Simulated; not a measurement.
# Zr: computed property card

Zr:
```yaml
crystal:
  lattice:
    - [3.18377, 0.00000, 0.00000]
    - [-1.59189, 2.75723, 0.00000]
    - [0.00000, 0.00000, 5.11859]
  atoms:
    - { symbol: Zr, position: [0.33333, 0.66667, 0.75000] }
    - { symbol: Zr, position: [0.66667, 0.33333, 0.25000] }
```

Space group P6_3/mmc (No. 194), hcp (Mg type); conventional cell a = b = 3.184 Å, c = 5.119 Å, α = β = 90.00°, γ = 120.00°.

Method: the unnamed program at the PBEsol level (PAW). The cell and atoms are relaxed at this level. Other levels are named where they apply.

**Cell and energy**

```json
{
 "volume_per_atom": "22.47 Å³",
 "density": "6.74 g/cm³"
}
```

**Electronic structure**

```json
{
  "electronic_character": "metallic (no gap)",
  "Density of states at the Fermi level": "0.90 states/eV per atom (mean over ±0.08 eV)"
}
```

**Mechanics**

```json
{
  "Bulk modulus (Birch–Murnaghan fit)": "97.6 GPa",
  "Pressure derivative B′": "2.9",
  "Elastic constants (relaxed ions, GPa)": "C11 = 135, C12 = 79.3, C13 = 72.7, C33 = 172, C44 = 22.5",
  "mechanical_stability": "stable (all eigenvalues of C positive)",
  "hill_bulk_and_shear_moduli": "98.7 and 28.2 GPa",
  "Young's modulus": "77.3 GPa",
  "Poisson's ratio": "0.37",
  "debye_temperature_from_the_elastic_constants": "243 K"
}
```

Measured values beside these (the calculation is for a static lattice, so differences also hold thermal and zero-point effects unless the basis says static lattice):

| quantity | measured | PBEsol | basis and source |
|---|---|---|---|
| V (Å³/atom) | 23.18 | 22.47 | static lattice; 0 K; as given in K. Lejaeghere, V. Van Speybroeck, G. Van Oost et al., Critical reviews in solid state and materials sciences (2013), arXiv:1204.2733 |
| B₀ (GPa) | 95.9 | 97.6 | static lattice; 0 K; zero-point energy and finite temperature contributions removed; sources disagree; as given in Vázquez-Parga, Fernández-Martínez, Viñes, J. Chem. Theory Comput. (2023), doi:10.1021/acs.jctc.3c00612 |
| C11 (GPa) | 155 | 135 | 0 K or low temperature; 4 K; as given in Emmanuel Clouet, Physical Review B (2012), arXiv:1210.1082 |
| C12 (GPa) | 67.2 | 79.3 | 0 K or low temperature; 4 K; as given in Emmanuel Clouet, Physical Review B (2012), arXiv:1210.1082 |
| C13 (GPa) | 64.6 | 72.7 | 0 K or low temperature; 4 K; as given in Emmanuel Clouet, Physical Review B (2012), arXiv:1210.1082 |
| C33 (GPa) | 172 | 172 | 0 K or low temperature; 4 K; as given in Emmanuel Clouet, Physical Review B (2012), arXiv:1210.1082 |
| C44 (GPa) | 36.3 | 22.5 | 0 K or low temperature; 4 K; as given in Emmanuel Clouet, Physical Review B (2012), arXiv:1210.1082 |

Symmetry was held in the PBEsol relaxation. No spin polarisation was allowed. As this level gives no gap, shear constants depend on the k-mesh and smearing (Fermi–Dirac, 0.1 eV here). Axis ratios of metals converge slowly with the k-mesh, so a and c are less sure than the volume. Spin–orbit coupling is left out wherever it is not named.

Potentials: the earlier of the program's two PAW sets. The files were generated under PBE; for other functionals the program regenerates the frozen cores, and for LDA and PBEsol the local potential too.
